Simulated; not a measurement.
System: phosphanylidynephosphane, P₂, net charge 0, singlet state. SMILES: P#P
Geometry: optimised at B3LYP-D3(BJ)/def2-TZVP.

Wanted: enthalpy of formation at 298 K, in kcal/mol. Conventions: non-relativistic; no spin-orbit coupling; six Cartesian d functions in 6-31G* and its kin unless marked 5d; open shells spin-unrestricted. Ab initio and DFT rows: single points at B3LYP-D3(BJ) geometries, with unscaled harmonic terms from B3LYP/6-31G* at its own minima, enthalpies of formation by atomisation with measured atoms.

```tsv
species	coefficient	E at PBE/6-31G*, Eh	E at B3LYP/def2-TZVPD, Eh	H(298 K) - E, kcal/mol
P#P	+1	-682.34328	-682.74679	3.26
P atom	-2	-341.08022	-341.28079	-
```

The atoms take no thermal term, since their enthalpies of formation at 0 K are used: the result is the sum of coefficient times E, plus the molecule's thermal term, plus number times (enthalpy of formation minus H(298) - H(0)) over the atoms. Measured values of the atoms (G2/97 table in ASE), kcal/mol:

```
atom  number  enthalpy of formation of the gas at 0 K  H(298) - H(0) of the element's standard state
----  ------  ---------------------------------------  ---------------------------------------------
P          2                                    75.42                                           1.28
```

Measured values: G2/97 table in ASE (Curtiss et al.); they hold spin-orbit and core effects, anharmonicity.  Value to compare with, the measured value: 34.3 kcal/mol. 1 Eh = 627.5095 kcal/mol.

Question: Work the quantity out at each level, and compare with the measured value.

Answer: 
- PBE/6-31G*: the sum of coefficient times E is -0.18284 Eh, or -114.73 kcal/mol; the thermal terms add 3.26; the atoms' measured terms add 148.28. Result: 36.8 kcal/mol. Its error against the measured value is 2.5 kcal/mol.
- B3LYP/def2-TZVPD: the sum of coefficient times E is -0.18521 Eh, or -116.22 kcal/mol; the thermal terms add 3.26; the atoms' measured terms add 148.28. Result: 35.3 kcal/mol. Its error against the measured value is 1.0 kcal/mol.
